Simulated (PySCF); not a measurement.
# 2H-Pyran, tetrahydro- (C5H10O): NMR shifts, electronic excitations and K edges in gas and solvents, part 1 of 2

Aim: compute the NMR shifts, electronic excitations and K edges of 2H-Pyran, tetrahydro- (C5H10O) (`C1CCOCC1`), and see what a dielectric continuum does where one was used.

The runs use PySCF 2.14.0, with density-fitted response routines of our own; the level of theory stands in each step. All values are computed, except where a source is named. Atoms count from 0, in the outputs and in this text.

**Experimental background.**

From NIST CCCBDB Release 22 (SRD 101), experimental dipoles, for the gas: dipole moment 1.74 D.

The results are compared with them further down.

## 1. The starting structure

16 atoms, charge 0, multiplicity 1; geometry from: GFN2-xTB.

Bonds of the start (Å): C0–C1 1.53, C1–C2 1.53, C2–O3 1.41, O3–C4 1.41, C4–C5 1.53, C5–C0 1.53, C0–H6 1.09, C0–H7 1.09, C1–H8 1.09, C1–H9 1.09, C2–H10 1.10, C2–H11 1.09, C4–H12 1.10, C4–H13 1.09, C5–H14 1.09, C5–H15 1.09.

## 2. Geometry optimisation at PBE0-D3(BJ)/def2-SVP

The job: settings as JSON, then the geometry in Å.

```
{"job": {"xc": "PBE0", "basis": "def2-SVP", "d3": "d3bj", "grid": 1, "kind": "geom"}, "charge": 0, "multiplicity": 1}
C     -0.136071     0.968956     0.772170
C     -1.306467     0.413600    -0.036992
C     -1.035882    -1.052533    -0.377523
O      0.171297    -1.214806    -1.085970
C      1.277234    -0.755795    -0.343099
C      1.159434     0.730086    -0.000778
H     -0.084177     0.456400     1.736249
H     -0.275686     2.034250     0.964317
H     -2.239256     0.493440     0.522570
H     -1.409131     0.978920    -0.964918
H     -1.003112    -1.645063     0.551522
H     -1.816152    -1.456465    -1.026002
H      1.368579    -1.340825     0.586843
H      2.153009    -0.947756    -0.966477
H      2.025881     1.040710     0.584537
H      1.142901     1.305826    -0.927859
```

On the command line:

```bash
$ OMP_NUM_THREADS=1 python probes_run.py task.json out
```

One launch serves the whole session: the jobs run in the order shown.

What it wrote:

```text
step   0  E = -271.26568039  max force = 0.013459
step   1  E = -271.26684264  max force = 0.002262
step   2  E = -271.26686748  max force = 0.000373
step   3  E = -271.26686960  max force = 0.000119
optimisation converged
```

Run time: 89 s. Hardware: 1 thread of AMD EPYC, shared host; peak memory 0.6 GiB.

Along the way:

```
step  energy from step 0 (eV)  largest force component (eV/Å)
   0                   0.0000                          0.6921
   1                  -0.0316                          0.1163
   2                  -0.0323                          0.0192
   3                  -0.0324                          0.0061
```

Close pairs (by a distance rule), those that changed most:

```
  bond  before (Å)  after (Å)  change (Å)
 C0–H6       1.093      1.106      +0.012
 C1–H9       1.091      1.104      +0.012
C5–H15       1.091      1.103      +0.012
 C1–H8       1.091      1.102      +0.011
C5–H14       1.091      1.102      +0.011
 C0–H7       1.091      1.102      +0.010
C2–H10       1.102      1.112      +0.009
C4–H12       1.102      1.112      +0.009
```

The next job starts from the end point, and lists it.

```
                         at the end point                value
  point group (found at 0.08 Å tolerance)                   Cs
rotational constants (GHz, main isotopes)  4.714, 4.537, 2.621
                        dipole moment (D)                 1.38
```

## 3. Nuclear shieldings: PBE0/pcSseg-1 in chloroform

The job: settings as JSON, then the geometry in Å.

```
{"job": {"kind": "nmr", "xc": "PBE0", "basis": "pcSseg-1", "solvent": "chloroform", "pop": true}, "charge": 0, "multiplicity": 1}
C     -0.022820     1.053684     0.767589
C     -1.215628     0.479288     0.009427
C     -0.961857    -0.979892    -0.339763
O      0.229928    -1.145925    -1.062132
C      1.357495    -0.702706    -0.352879
C      1.264290     0.775312    -0.002609
H      0.038988     0.575712     1.762516
H     -0.150714     2.132923     0.947354
H     -2.144337     0.568747     0.596075
H     -1.367489     1.043626    -0.926649
H     -0.927920    -1.584078     0.592992
H     -1.769588    -1.387018    -0.966279
H      1.478178    -1.297587     0.578694
H      2.231430    -0.907842    -0.989195
H      2.151161     1.079568     0.576784
H      1.271879     1.360057    -0.938357
```

Level: GIAO PBE0/pcSseg-1 NMR shielding, non-relativistic, IEF-PCM chloroform.

What it wrote:

```text
coarse grid: 12720 points
cycle   1  E = -271.3107856523  dE =  6.802e-01  |g| = 5.484e-01  |ddm| = 3.368e+00
cycle   2  E = -271.2693820873  dE =  4.140e-02  |g| = 7.399e-01  |ddm| = 1.083e+00
cycle   3  E = -271.3711518450  dE = -1.018e-01  |g| = 6.950e-02  |ddm| = 6.848e-01
cycle   4  E = -271.3718892964  dE = -7.375e-04  |g| = 2.923e-02  |ddm| = 6.288e-02
cycle   5  E = -271.3720792120  dE = -1.899e-04  |g| = 6.474e-03  |ddm| = 2.648e-02
cycle   6  E = -271.3720879918  dE = -8.780e-06  |g| = 7.599e-04  |ddm| = 5.659e-03
final grid: 120968 points
cycle   7  E = -271.4205657579  dE = -2.775e-05  |g| = 1.164e-02  |ddm| = 2.556e-02
cycle   8  E = -271.4205403487  dE =  2.541e-05  |g| = 1.659e-02  |ddm| = 1.816e-02
cycle   9  E = -271.4205927419  dE = -5.239e-05  |g| = 1.037e-03  |ddm| = 1.088e-02
cycle  10  E = -271.4205929662  dE = -2.243e-07  |g| = 2.064e-04  |ddm| = 1.061e-03
cycle  11  E = -271.4205929748  dE = -8.588e-09  |g| = 3.654e-05  |ddm| = 2.095e-04
cycle  12  E = -271.4205929750  dE = -2.515e-10  |g| = 1.233e-05  |ddm| = 3.628e-05
converged SCF energy = -271.4205929750

GIAO shielding tensors (ppm)
atom      isotropic    diamagn.    paramagn.     s11        s22        s33       span
  0 C      159.012     246.716     -87.704    152.786    158.149    166.101     13.315
  1 C      156.096     248.213     -92.117    146.924    156.657    164.707     17.783
  2 C      115.182     244.234    -129.052     91.252    101.250    153.044     61.792
  3 O      291.148     396.524    -105.376    237.488    300.342    335.614     98.126
  4 C      115.173     243.959    -128.786     91.191    101.185    153.142     61.951
  5 C      156.121     248.136     -92.015    147.015    156.669    164.680     17.665
  6 H       29.948      30.525      -0.578     26.622     27.930     35.291      8.670
  7 H       29.580      29.534       0.046     25.114     27.169     36.456     11.342
  8 H       30.050      29.656       0.394     26.017     27.445     36.688     10.672
  9 H       29.766      30.301      -0.535     26.291     27.776     35.230      8.939
 10 H       27.999      29.605      -1.606     23.354     27.559     33.083      9.729
 11 H       27.412      28.536      -1.124     22.990     26.479     32.766      9.776
 12 H       27.996      29.412      -1.416     23.344     27.560     33.084      9.740
 13 H       27.412      28.281      -0.870     22.994     26.479     32.761      9.767
 14 H       30.050      29.363       0.687     26.019     27.444     36.688     10.669
 15 H       29.763      30.115      -0.352     26.278     27.778     35.234      8.956
```

Run time: 54 s. Hardware: 1 thread of AMD EPYC, shared host; peak memory 0.91 GiB.

Shifts follow as δ = σ(reference) − σ, with reference shieldings (ppm) from runs at the same level and on the same kind of geometry: 1H TMS 31.25, 13C TMS 185.2, 17O H2O 341.0. The references are single molecules in the same continuum, so shifts against H2O, NH3, PH3, H3PO4 or CFCl3 are not on the usual liquid scales and can be off by tens of ppm. Atoms listed in one row are averaged.

```
             atoms                         environment  σ (ppm)  δ (ppm)
            C2, C4                 sp3 CH2 bonded to O    115.2     70.0
            C1, C5                   sp3 CH2 in a ring    156.1     29.1
                C0                   sp3 CH2 in a ring    159.0     26.2
H10, H11, H12, H13  hydrogen on an sp3 CH2 bonded to O    27.70     3.54
            H6, H7    hydrogen on an sp3 CH2 in a ring    29.76     1.48
  H8, H9, H14, H15    hydrogen on an sp3 CH2 in a ring    29.91     1.34
                O3                        ether oxygen    291.1     49.8
```

The run also stored atomic charges by several schemes (e):

```
 atoms  Mulliken    IAO  Hirshfeld  ESP fit
    C0     -0.26  -0.25      -0.07     0.01
C1, C5     -0.25  -0.27      -0.08    -0.06
C2, C4      0.05  -0.05       0.00     0.12
    O3     -0.53  -0.41      -0.16    -0.45
```

Mayer bond orders: C0–C1 1.03, C1–C2 1.03, C2–O3 0.93, O3–C4 0.93, C4–C5 1.03, C5–C0 1.03.

Ring of atoms C0, C1, C2, O3, C4, C5: NICS(0) -1.8, NICS(1) -1.8, NICS(1)zz 2.7 ppm (means of both faces).

## 4. NMR shieldings: PBE0/pcSseg-1 in water

The job, as its differences from that of step 3:

```diff
@@ -1,2 +1,2 @@
-{"job": {"kind": "nmr", "xc": "PBE0", "basis": "pcSseg-1", "solvent": "chloroform", "pop": true}, "charge": 0, "multiplicity": 1}
+{"job": {"kind": "nmr", "xc": "PBE0", "basis": "pcSseg-1", "solvent": "water", "pop": false}, "charge": 0, "multiplicity": 1}
 C     -0.022820     1.053684     0.767589
```

Level: GIAO PBE0/pcSseg-1 NMR shielding, non-relativistic, IEF-PCM water.

What it wrote:

```text
coarse grid: 12720 points
cycle   1  E = -271.3134722839  dE =  6.776e-01  |g| = 5.444e-01  |ddm| = 3.368e+00
cycle   2  E = -271.2756770552  dE =  3.780e-02  |g| = 7.243e-01  |ddm| = 1.032e+00
cycle   3  E = -271.3725954508  dE = -9.692e-02  |g| = 6.761e-02  |ddm| = 6.461e-01
cycle   4  E = -271.3732925156  dE = -6.971e-04  |g| = 2.827e-02  |ddm| = 6.024e-02
cycle   5  E = -271.3734701494  dE = -1.776e-04  |g| = 6.126e-03  |ddm| = 2.520e-02
cycle   6  E = -271.3734780607  dE = -7.911e-06  |g| = 6.859e-04  |ddm| = 5.256e-03
final grid: 120968 points
cycle   7  E = -271.4219474403  dE = -2.793e-05  |g| = 1.159e-02  |ddm| = 2.558e-02
cycle   8  E = -271.4219229020  dE =  2.454e-05  |g| = 1.644e-02  |ddm| = 1.794e-02
cycle   9  E = -271.4219741790  dE = -5.128e-05  |g| = 1.013e-03  |ddm| = 1.064e-02
cycle  10  E = -271.4219743924  dE = -2.133e-07  |g| = 1.958e-04  |ddm| = 1.006e-03
cycle  11  E = -271.4219744001  dE = -7.764e-09  |g| = 3.469e-05  |ddm| = 1.963e-04
cycle  12  E = -271.4219744003  dE = -2.264e-10  |g| = 1.196e-05  |ddm| = 3.404e-05
converged SCF energy = -271.4219744003

GIAO shielding tensors (ppm)
atom      isotropic    diamagn.    paramagn.     s11        s22        s33       span
  0 C      159.253     246.754     -87.501    153.087    158.382    166.290     13.202
  1 C      156.170     248.221     -92.051    147.021    156.604    164.885     17.864
  2 C      115.265     244.360    -129.095     91.238    101.145    153.411     62.173
  3 O      293.661     397.084    -103.423    241.217    302.286    337.479     96.262
  4 C      115.254     244.076    -128.822     91.176    101.079    153.508     62.332
  5 C      156.196     248.152     -91.957    147.113    156.615    164.858     17.745
  6 H       29.895      30.487      -0.592     26.566     27.853     35.265      8.699
  7 H       29.572      29.519       0.054     25.096     27.149     36.473     11.377
  8 H       29.991      29.594       0.397     25.942     27.368     36.664     10.722
  9 H       29.785      30.328      -0.543     26.301     27.809     35.245      8.944
 10 H       27.937      29.579      -1.642     23.289     27.484     33.038      9.749
 11 H       27.407      28.557      -1.150     22.963     26.485     32.774      9.811
 12 H       27.934      29.382      -1.448     23.278     27.486     33.039      9.761
 13 H       27.407      28.299      -0.892     22.967     26.484     32.770      9.803
 14 H       29.991      29.301       0.690     25.944     27.367     36.663     10.720
 15 H       29.782      30.143      -0.361     26.288     27.811     35.249      8.961
```

Run time: 46 s. Hardware: 1 thread of AMD EPYC, shared host; peak memory 0.85 GiB.

This run: δ C2 70.2, C1 29.3, C0 26.2, O3 49.5, H10 3.57, H6 1.51 ppm (means over like atoms).

## 5. NMR shieldings: WP04/pcSseg-1 in chloroform

The job, as its differences from that of step 4:

```diff
@@ -1,2 +1,2 @@
-{"job": {"kind": "nmr", "xc": "PBE0", "basis": "pcSseg-1", "solvent": "water", "pop": false}, "charge": 0, "multiplicity": 1}
+{"job": {"kind": "nmr", "xc": "WP04", "basis": "pcSseg-1", "solvent": "chloroform", "pop": false}, "charge": 0, "multiplicity": 1}
 C     -0.022820     1.053684     0.767589
```

Level: GIAO WP04/pcSseg-1 NMR shielding, non-relativistic, IEF-PCM chloroform.

What it wrote:

```text
coarse grid: 12720 points
cycle   1  E = -278.1273719696  dE =  5.536e-01  |g| = 8.946e-01  |ddm| = 3.488e+00
cycle   2  E = -277.9166967355  dE =  2.107e-01  |g| = 1.363e+00  |ddm| = 1.979e+00
cycle   3  E = -278.2829311739  dE = -3.662e-01  |g| = 1.499e-01  |ddm| = 1.454e+00
cycle   4  E = -278.2864294458  dE = -3.498e-03  |g| = 6.465e-02  |ddm| = 1.368e-01
cycle   5  E = -278.2873703723  dE = -9.409e-04  |g| = 1.265e-02  |ddm| = 5.486e-02
cycle   6  E = -278.2874031137  dE = -3.274e-05  |g| = 1.235e-03  |ddm| = 1.055e-02
cycle   7  E = -278.2874033525  dE = -2.388e-07  |g| = 6.353e-04  |ddm| = 1.179e-03
final grid: 120968 points
cycle   8  E = -278.3598216266  dE = -5.867e-05  |g| = 1.039e-02  |ddm| = 3.109e-02
cycle   9  E = -278.3597917704  dE =  2.986e-05  |g| = 1.626e-02  |ddm| = 1.680e-02
cycle  10  E = -278.3598439446  dE = -5.217e-05  |g| = 1.311e-03  |ddm| = 1.048e-02
cycle  11  E = -278.3598442732  dE = -3.286e-07  |g| = 3.313e-04  |ddm| = 1.295e-03
cycle  12  E = -278.3598442958  dE = -2.264e-08  |g| = 5.436e-05  |ddm| = 3.114e-04
cycle  13  E = -278.3598442964  dE = -5.664e-10  |g| = 1.508e-05  |ddm| = 5.103e-05
converged SCF energy = -278.3598442964

GIAO shielding tensors (ppm)
atom      isotropic    diamagn.    paramagn.     s11        s22        s33       span
  0 C      145.347     249.189    -103.842    139.599    146.835    149.606     10.007
  1 C      142.951     250.420    -107.469    134.748    144.641    149.462     14.714
  2 C      102.024     246.448    -144.424     77.952     87.410    140.710     62.758
  3 O      277.010     399.922    -122.911    241.622    280.736    308.673     67.051
  4 C      102.007     246.103    -144.097     77.883     87.339    140.798     62.915
  5 C      142.972     250.239    -107.268    134.823    144.643    149.448     14.625
  6 H       30.269      31.904      -1.635     27.267     28.324     35.214      7.947
  7 H       29.994      29.820       0.174     25.955     27.772     36.254     10.299
  8 H       30.377      30.029       0.348     26.681     27.979     36.469      9.788
  9 H       30.101      31.392      -1.291     26.945     28.206     35.151      8.205
 10 H       28.370      30.937      -2.567     24.063     27.861     33.188      9.125
 11 H       27.951      28.902      -0.950     23.790     27.067     32.998      9.207
 12 H       28.368      30.679      -2.311     24.054     27.862     33.188      9.134
 13 H       27.951      28.505      -0.554     23.794     27.066     32.993      9.199
 14 H       30.377      29.547       0.830     26.684     27.978     36.469      9.785
 15 H       30.099      31.138      -1.040     26.934     28.208     35.154      8.221
```

Wall time 41 s (1 thread of AMD EPYC, shared host); peak memory 0.84 GiB.

This run: δ C2 71.1, C1 30.2, C0 27.8, O3 47.9, H10 3.39, H6 1.42 ppm (means over like atoms).

## 6. NMR shieldings: wB97X-D/pcSseg-1 in chloroform

The job, as its differences from that of step 5:

```diff
@@ -1,2 +1,2 @@
-{"job": {"kind": "nmr", "xc": "WP04", "basis": "pcSseg-1", "solvent": "chloroform", "pop": false}, "charge": 0, "multiplicity": 1}
+{"job": {"kind": "nmr", "xc": "wB97X-D", "basis": "pcSseg-1", "solvent": "chloroform", "pop": false}, "charge": 0, "multiplicity": 1}
 C     -0.022820     1.053684     0.767589
```

With the program's defaults for keys left out, this is: GIAO wB97X-D/pcSseg-1 NMR shielding, non-relativistic, IEF-PCM chloroform.

What it wrote:

```text
coarse grid: 12720 points
cycle   1  E = -271.5399253293  dE =  9.377e-01  |g| = 5.685e-01  |ddm| = 3.348e+00
cycle   2  E = -271.5368019228  dE =  3.123e-03  |g| = 6.257e-01  |ddm| = 7.724e-01
cycle   3  E = -271.6006247208  dE = -6.382e-02  |g| = 4.481e-02  |ddm| = 4.130e-01
cycle   4  E = -271.6010031544  dE = -3.784e-04  |g| = 1.733e-02  |ddm| = 4.021e-02
cycle   5  E = -271.6010734515  dE = -7.030e-05  |g| = 4.338e-03  |ddm| = 1.677e-02
cycle   6  E = -271.6010781477  dE = -4.696e-06  |g| = 5.275e-04  |ddm| = 4.318e-03
final grid: 120968 points
cycle   7  E = -271.6525468934  dE = -1.979e-04  |g| = 4.343e-03  |ddm| = 4.525e-02
cycle   8  E = -271.6525501330  dE = -3.240e-06  |g| = 3.657e-03  |ddm| = 9.221e-03
cycle   9  E = -271.6525526221  dE = -2.489e-06  |g| = 7.027e-04  |ddm| = 2.545e-03
cycle  10  E = -271.6525527245  dE = -1.023e-07  |g| = 3.439e-04  |ddm| = 1.174e-03
cycle  11  E = -271.6525527489  dE = -2.445e-08  |g| = 3.842e-05  |ddm| = 3.446e-04
cycle  12  E = -271.6525527497  dE = -7.540e-10  |g| = 8.062e-06  |ddm| = 1.262e-04
converged SCF energy = -271.6525527497

GIAO shielding tensors (ppm)
atom      isotropic    diamagn.    paramagn.     s11        s22        s33       span
  0 C      159.740     246.807     -87.067    153.908    158.756    166.555     12.648
  1 C      156.773     248.289     -91.516    147.729    157.409    165.181     17.451
  2 C      115.781     244.096    -128.315     92.005    101.739    153.598     61.594
  3 O      297.427     397.431    -100.004    248.087    305.045    339.150     91.063
  4 C      115.770     243.785    -128.014     91.945    101.669    153.697     61.752
  5 C      156.797     248.201     -91.404    147.825    157.417    165.148     17.323
  6 H       30.105      30.774      -0.669     26.774     28.040     35.502      8.727
  7 H       29.748      29.637       0.112     25.291     27.319     36.635     11.344
  8 H       30.195      29.769       0.426     26.125     27.595     36.865     10.741
  9 H       29.925      30.507      -0.582     26.452     27.891     35.432      8.980
 10 H       28.150      29.861      -1.711     23.518     27.672     33.260      9.743
 11 H       27.568      28.620      -1.053     23.111     26.629     32.963      9.853
 12 H       28.149      29.658      -1.509     23.507     27.675     33.264      9.757
 13 H       27.568      28.350      -0.782     23.116     26.628     32.959      9.843
 14 H       30.194      29.454       0.740     26.126     27.592     36.863     10.737
 15 H       29.923      30.313      -0.390     26.439     27.892     35.437      8.998
```

Wall time 61 s (1 thread of AMD EPYC, shared host); peak memory 0.85 GiB.

Key values: δ C2 69.5, C1 28.5, C0 25.5, O3 42.2, H10 3.50, H6 1.43 ppm (means over like atoms).

(Continued in part 2 of 2.)
